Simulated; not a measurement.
# Data sheet: YSi₂ (DFT)

YSi2:
```
YSi2
1.0
    4.05961     0.00000     0.00000
   -2.02980     3.51572     0.00000
    0.00000     0.00000     3.90857
Y Si
1 2
Cartesian
  0.00000   0.00000   0.00000
  0.00000   2.34381   1.95429
  2.02980   1.17191   1.95429
```

Space group P6/mmm (No. 191); conventional cell a = b = 4.0596 Å, c = 3.9086 Å, α = β = 90.00°, γ = 120.00°.

Method: plane-wave PAW PBEsol. Geometry: relaxed at this level of theory. Other levels are named where they apply.

Cell and energy:

```
Property                                                      Result
-----------------------------------------------------  -------------
Volume per atom                                             18.59 Å³
Density                                                   4.32 g/cm³
Formation energy from the elements (no fitted shifts)  -0.62 eV/atom
```

Electronic structure:

```
Item                                                                        Result
------------------------------------  --------------------------------------------
Electronic character                                             metallic (no gap)
Density of states at the Fermi level  0.72 states/eV per atom (mean over ±0.08 eV)
Gap with spin–orbit coupling                                       none (metallic)
```

Mechanics:

```
Property                                                                                 Value
-------------------------------------  -------------------------------------------------------
Bulk modulus (Birch–Murnaghan fit)                                                    89.9 GPa
Pressure derivative B′                                                                     4.1
Elastic constants (relaxed ions, GPa)  C11 = 117, C12 = 122, C13 = 54.1, C33 = 136, C44 = 54.9
Mechanical stability                                    unstable (C has a negative eigenvalue)
```

Phonons:

```
Quantity                                       Result
-----------------------------  ----------------------
Highest zone-centre frequency                424 cm⁻¹
Zone-centre stability          no imaginary mode at Γ
```

Measured values beside these (the calculation is for a static lattice, so differences also hold thermal and zero-point effects unless the basis says static lattice):

```tsv
quantity	measured	PBEsol	basis and source
ΔH_f (eV/atom)	-0.64	-0.62	room temperature; 298 K; as given in Amanda Wang, Ryan Kingsbury, Matthew McDermott et al., Scientific Reports (2021), doi:10.1038/s41598-021-94550-5
```

Its axis ratio c/a = 0.96 departs by over 6 % from that of the usual cell of this phase: another minimum, or an error of the functional. The cell was relaxed with PBEsol under the symmetry of its start. The run is not spin-polarised. As this level gives no gap, shear constants depend on the k-mesh and smearing (Fermi–Dirac, 0.1 eV here). As this level gives no gap, phonon frequencies hold no LO–TO term and depend on the k-mesh and smearing (Fermi–Dirac, 0.1 eV here). On the denser mesh and wider smearing of the elastic run this cell carries a stress of 0.3 GPa. The references are the lowest solids computed at this level, not always the standard phases. Spin–orbit coupling is left out wherever it is not named.

Potentials: the later of the program's two PAW sets.
